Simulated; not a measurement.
Thin layers cut the heat carried by phonons with long mean free paths, so a high bulk conductivity alone doesn't tell how much a film keeps.

The yardstick is GaAs. Boundaries 50 nm apart add a scattering rate |v|/L to each mode. Flux 1 GW/m² across the layer.

Computed with a plane-wave PAW program. bulk κ: LDA, phonon Boltzmann equation with three-phonon and isotope scattering, 300 K, full solution, mean over directions; bulk κ by relaxation time, film κ, the median mean free path: LDA, phonon Boltzmann equation with three-phonon and isotope scattering, 300 K, relaxation-time approximation.

Runs started from generated or typed cells of the structure named: GaAs; PbTe; CdTe; CdS. Over 15 meV/atom above the lowest phase of their formula at hand: MgS (31 meV/atom, r²SCAN). Spin–orbit coupling is left out unless named. LDA has no dispersion term, so the spacing of layers, chains or molecules in CdCl2 can be off by several percent.

Model: share kept = film value/bulk value, both by relaxation time; drop = flux × thickness/κ; relative value = κ_film/κ_film,ref.

| crystal | bulk κ (W/(m·K)) | bulk κ, relaxation time (W/(m·K)) | κ at 50 nm (W/(m·K)) | median mean free path (nm) | measured κ near 300 K (W/(m·K)) | share kept (%) | temperature drop (K) | film κ (relative) |
|---|---|---|---|---|---|---|---|---|
| GaAs (zinc blende), reference | 44 | 42 | 12 | 200 | – | 29 | 4.2 | 1.00 |
| PbTe (rock salt) | 3.8 | 3.0 | 2.5 | 9.4 | – | 83 | 20 | 0.21 |
| CdTe (zinc blende) | 10 | 9.9 | 2.7 | 250 | 7.50 | 27 | 19 | 0.33 |
| NaCl (rock salt) | 11 | 9.0 | 6.5 | 13 | 7.10 | 72 | 7.7 | 0.54 |
| CdCl2 (R-3m) | 2.9 | 2.5 | 1.7 | 17 | – | 68 | 29 | 0.142 |
| MgS (zinc blende) | 32 | 28 | 13 | 41 | – | 46 | 3.8 | 1.08 |
| CdS (wurtzite) | 21 | 19 | 6.1 | 150 | 16 | 32 | 8.2 | 0.51 |

Q: Check the column «film κ (relative)» against the rules: one row is wrong. Find and correct it.

A: The row of CdTe shows 0.33. From its own inputs, relative film κ: 2.7/12 = 0.23. The other rows agree with the rules.

With the correction: By relative film κ (highest first): MgS (1.08 ± 0.20) ≈ GaAs (1.00 ± 0.18), NaCl (0.54 ± 0.098) ≈ CdS (0.51 ± 0.092), CdTe (0.23 ± 0.041) ≈ PbTe (0.21 ± 0.038), CdCl2 (0.142 ± 0.026). The ± follows from allowances picked for this note (film κ 15 %, 10 % for the model), carried to first order and added in quadrature, each row's own inputs moving alone; ≈ joins neighbours closer than their two ± added in quadrature. On this figure 0 of 6 candidates do clearly better than the reference.

Bulk κ, computed minus measured: CdTe +33 %, NaCl +55 %, CdS +31 %. The miss is largest for NaCl; the cause may lie in the method, in the phase or state computed, or in the measured entry.

Four-phonon, defect and interface scattering are left out, and supercells and meshes follow a common rule, not a convergence test for each crystal. The rows are a sample and no shortlist: familiar crystals first, some related and some not, whatever their agreement with measurement; tables with many equal figures were not kept. As a rule kept out of such tables: 4f compounds, open-shell compounds run without a Hubbard term, cells found unstable in the tests at hand, cells close to a higher symmetry, and runs set to a pressure or over 12 % in volume from the crystal's fullest run. A dash marks a value that is not given here.

A measured value of the kinds listed is shown where the reference table holds a checked lead value of that kind for the structure, not marked there as doubtful, approximate or recalled, whatever its agreement with ours; values from the Materials Project, the COD, web pages and sources after 2024 are not used, and direct gaps only where our runs find the gap direct. Measured values: CdTe κ (lattice; room temperature; 300 K), NaCl κ (lattice; room temperature; 300 K), CdS κ (lattice; room temperature; 300 K), as given in Toher et al. 2017, arXiv:1611.05714. Differences from them hold thermal and zero-point effects unless the basis says static lattice.
